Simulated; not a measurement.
# AlB (triplet): inputs that go wrong at distance B1–Al2 = 4.342 Å

3 inputs are run for AlB (triplet) as typed; the log has to tell whether the result can be used and what must change.

The runs use an electronic-structure code, Gaussian basis; the settings change from run to run.

13 further runs of the same task are left out: 1 for a known fault of the program, 1 for a mislabelled method, 9 that didn't finish, 2 set aside as unsound or not needed.

### Step 1. The system

The geometry derives from a PBE0/def2-TZVP stationary point (not a proven minimum). One bond is set to the value named and the two fragments are kept rigid.

2 atoms, charge 0, spin multiplicity 3.

Atoms are counted from 1 here; the program's logs count them from 0.

No contacts short enough for the rule that draws bonds.

### Step 2. Input 1

Input file in.yaml:

```yaml
crystal:
  periodic: [false, false, false]
  atoms:
    - {symbol: B, position_ang: [0.000000, 0.000000, 0.000000]}
    - {symbol: Al, position_ang: [0.000000, 0.000000, 4.342000]}
basis:
  gaussian: {orbitals: def2-SVPD}
magnetization: {spin_polarized: false, initial_magnetization: 2}
correlation: {method: sc_nevpt2, electrons: outside_noble_gas, active_space: {window: {electrons: 2, orbitals: 3}, states: [{multiplicity: 3, weights: [1, 1, 0.5, 1]}]}}
accuracy: high
```

The run is started by

```sh
$ dft run in.yaml --threads 1 --pin off --events-out ev --progress --plain --max-ram 2393MiB
```

Output:

```text
Functional definition: HF
  name "HF"
  cite "Fock, Z. Phys. 61, 126 (1930) doi:10.1007/BF01340294"
  parent pbe
  exchange = exact_x
  correlation = 0
754 factors; integrals over basis functions are off by at most 3.4e-9 eV
mean field evaluation 1: about -7244.4806 eV, gradient 3.5e0 eV
mean field evaluation 2: about -7244.4810 eV, gradient 3.5e0 eV
mean field evaluation 4: about -7245.4458 eV, gradient 2.7e0 eV
mean field evaluation 8: about -7245.9901 eV, gradient 9.1e-1 eV
mean field evaluation 16: about -7246.0352 eV, gradient 2.0e-8 eV
mean field evaluation 32: about -7245.8425 eV, gradient 2.7e-8 eV
mean field evaluation 64: about -7246.0222 eV, gradient 1.4e-5 eV
mean field evaluation 96: about -7245.8511 eV, gradient 9.7e-2 eV
mean field evaluation 128: about -7246.0352 eV, gradient 8.9e-2 eV
mean field evaluation 160: about -7246.0347 eV, gradient 1.3e-1 eV
mean field evaluation 192: about -7245.9868 eV, gradient 1.3e-1 eV
mean field evaluation 224: about -7245.3923 eV, gradient 3.3e0 eV
mean field evaluation 256: about -7244.8775 eV, gradient 2.3e0 eV
mean field -7246.03520849 eV, -266.2868823729 hartree, gradient 3.3e-8 eV, S^2 2.000000; 17 other end points of the search recorded, 0 dependent functions left out
reference -7246.03520849 eV, -266.2868823729 hartree; 10, 8 occupied and 34, 36 virtual orbitals, 754 factors
Error: 4 states are sought, and the space of determinants holds 3 states of this symmetry and spin
```

It took 3.3 s on 1 thread of Arm Neoverse N1, shared host.

Diagnosis: The run stopped with an error. It says: «4 states are sought, and the space of determinants holds 3 states of this symmetry and spin». Cure: ask for fewer states or enlarge the space.

### Step 3. Input 2

Input file in.yaml:

```yaml
crystal:
  periodic: [false, false, false]
  atoms:
    - {symbol: B, position_ang: [0.000000, 0.000000, 0.000000]}
    - {symbol: Al, position_ang: [0.000000, 0.000000, 4.342000]}
basis:
  gaussian: {orbitals: cc-pVDZ}
magnetization: {spin_polarized: false, initial_magnetization: 2}
correlation: {active_space: {ras: {orbitals: [2, 2, 22], electrons: 26, max_holes: 2, max_particles: 2}, fixed_orbitals: true}}
accuracy: high
output: {forces: true}
```

Launched as before.

Output:

```text
Functional definition: HF
  name "HF"
  cite "Fock, Z. Phys. 61, 126 (1930) doi:10.1007/BF01340294"
  parent pbe
  exchange = exact_x
  correlation = 0
586 factors; integrals over basis functions are off by at most 3.0e-9 eV
mean field evaluation 1: about -7247.3205 eV, gradient 3.0e0 eV
mean field evaluation 2: about -7247.3355 eV, gradient 3.0e0 eV
mean field evaluation 4: about -7247.5951 eV, gradient 1.9e0 eV
mean field evaluation 8: about -7247.6678 eV, gradient 8.3e-1 eV
mean field evaluation 16: about -7249.0638 eV, gradient 7.4e-2 eV
mean field evaluation 32: about -7249.0140 eV, gradient 7.7e-2 eV
mean field evaluation 64: about -7248.9985 eV, gradient 3.0e-8 eV
mean field evaluation 96: about -7249.0661 eV, gradient 1.4e-7 eV
mean field evaluation 128: about -7249.0215 eV, gradient 6.5e-4 eV
mean field evaluation 160: about -7249.0563 eV, gradient 8.1e-2 eV
mean field evaluation 192: about -7248.9270 eV, gradient 1.0e0 eV
mean field evaluation 224: about -7249.0215 eV, gradient 2.1e-3 eV
mean field evaluation 256: about -7248.1538 eV, gradient 3.0e0 eV
mean field evaluation 288: about -7248.8799 eV, gradient 9.0e-2 eV
mean field evaluation 320: about -7249.0636 eV, gradient 6.5e-2 eV
mean field evaluation 352: about -7247.8979 eV, gradient 1.8e0 eV
mean field -7249.06610289 eV, -266.3982656877 hartree, gradient 5.6e-9 eV, S^2 2.000000; 22 other end points of the search recorded, 0 dependent functions left out
reference -7249.06610289 eV, -266.3982656877 hartree; 10, 8 occupied and 22, 24 virtual orbitals, 586 factors
Error: 26 electrons in 26 orbitals form no window around the highest filled level of the reference
```

It took 2 s on 1 thread of Arm Neoverse N1, shared host.

Diagnosis: The run stopped with an error. The electron count of the restricted space is wrong. To mend it, count the correlated electrons again.

### Step 4. Input 3

Input file in.yaml:

```yaml
crystal:
  periodic: [false, false, false]
  atoms:
    - {symbol: B, position_ang: [0.000000, 0.000000, 0.000000]}
    - {symbol: Al, position_ang: [0.000000, 0.000000, 4.342000]}
basis:
  gaussian: {orbitals: def2-SVPD}
correlation: {method: fic_mrcisd_q, electrons: outside_noble_gas, active_space: {window: {electrons: 4, orbitals: 4}}}
magnetization: {spin_polarized: true, initial_magnetization: 2}
```

Launched as before.

Output:

```text
Error: invalid value for `correlation.active_space`: it starts from restricted Hartree–Fock orbitals; set hamiltonian.xc: hf without magnetization.spin_polarized
```

Wall time 0.03 s (1 thread of Arm Neoverse N1, shared host).

Diagnosis: The run was refused. An active space is asked on unrestricted orbitals. To mend it, drop spin_polarized: true.

### Step 5. How the runs ended

| input | level | ended | cause | time |
| --- | --- | --- | --- | --- |
| 1 | NEVPT2(2,3)/def2-SVPD | stopped by an error | 4 states are sought, and the space of determinants holds 3 states of this symmetry and spin | 3.3 s |
| 2 | CISD/cc-pVDZ | stopped by an error | the electron count of the restricted space is wrong | 2 s |
| 3 | MRCISD+Q(4,4)/def2-SVPD | refused | an active space is asked on unrestricted orbitals | 0.03 s |

2 stopped by an error, 1 refused.
